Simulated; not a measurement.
**AlHO (singlet): inputs that go wrong at a displaced geometry (v1)**

2 inputs are run for AlHO (singlet) as typed; the log has to tell whether the result can be used and what must change.

Program: an electronic-structure code, Gaussian basis. Level of theory: the settings change from run to run. These are calculated values, not measurements.

10 further runs of the same task are left out: 3 for a known fault of the program, 2 that didn't finish, 5 set aside as unsound or not needed.

## Step 1: The geometry

The geometry is a PBE0/def2-TZVP stationary point (not a proven minimum) with its atoms shifted at random (size 0.040 Å).

3 atoms, charge 0, spin multiplicity 1.

Atoms are counted from 1 here; the program's logs count them from 0.

Bond lengths: Al1–O2 1.605 Å, Al1–H3 1.516 Å. Angles: O2–Al1–H3 178.0°.

## Step 2: Attempt 1

The input, in.yaml:

```yaml
crystal:
  periodic: [false, false, false]
  atoms:
    - {symbol: Al, position_ang: [-0.015433, -0.009008, 0.030111]}
    - {symbol: O, position_ang: [-0.016266, -0.025151, -1.574790]}
    - {symbol: H, position_ang: [0.031698, 0.034159, 1.544679]}
basis:
  gaussian: {orbitals: cc-pVDZ}
correlation: {active_space: {window: {electrons: 2, orbitals: 2}, states: [{multiplicity: 1, irrep: T2g, weights: [1]}]}}
```

Started as:

```
dft run in.yaml --threads 1 --pin off --events-out ev --progress --plain --max-ram 2393MiB
```

Standard output:

```text
Functional definition: HF
  name "HF"
  cite "Fock, Z. Phys. 61, 126 (1930) doi:10.1007/BF01340294"
  parent pbe
  exchange = exact_x
  correlation = 0
the irreps are read with x along [-0.004, 0.007, 1.000], y along [0.856, 0.516, -0.000] and z along [-0.516, 0.856, -0.008] of the geometry given
635 factors; integrals over basis functions are off by at most 1.4e-7 eV
mean field evaluation 1: about -8628.0674 eV, gradient 5.2e1 eV
mean field evaluation 2: about -8628.0705 eV, gradient 5.2e1 eV
mean field evaluation 4: about -8634.4957 eV, gradient 4.0e0 eV
mean field evaluation 8: about -8634.5693 eV, gradient 1.1e-3 eV
mean field -8634.56926959 eV, -317.3145679361 hartree, gradient 1.3e-6 eV, S^2 0.000000; 0 other end points of the search recorded, 0 dependent functions left out
reference -8634.56926959 eV, -317.3145679361 hartree; 11, 11 occupied and 26, 26 virtual orbitals, 635 factors
Error: the irrep T2g is not accepted for these orbitals, which take A', A'', or 1 to 2
```

Wall time 0.21 s (1 thread of Arm Neoverse V2, shared host).

What is wrong: The run stopped with an error. The symmetry label isn't in the molecule's group. Cure: name an irrep that the log lists.

## Step 3: Attempt 2

The input, in.yaml:

```yaml
crystal:
  periodic: [false, false, false]
  atoms:
    - {symbol: Al, position_ang: [-0.015433, -0.009008, 0.030111]}
    - {symbol: O, position_ang: [-0.016266, -0.025151, -1.574790]}
    - {symbol: H, position_ang: [0.031698, 0.034159, 1.544679]}
basis:
  gaussian: {orbitals: x2c-TZVPPall}
correlation: {method: sc_nevpt2, electrons: valence, active_space: {window: {electrons: 2, orbitals: 2}, places: [1, 2]}}
accuracy: high
scf: {lower_state_search: light}
```

Same command.

Standard output:

```text
Error: invalid value for `correlation.active_space`: name one of window, places and ras
```

Wall time 0.03 s (1 thread of Arm Neoverse V2, shared host).

What is wrong: The run was refused. The active space is defined twice. Fix: keep one definition.

## Step 4: Summary

```tsv
attempt	level	ended	cause	time
1	CASSCF(2,2)/cc-pVDZ	stopped by an error	the symmetry label isn't in the molecule's group	0.21 s
2	NEVPT2(2,2)/x2c-TZVPPall	refused	the active space is defined twice	0.03 s
```

1 stopped by an error, 1 refused.
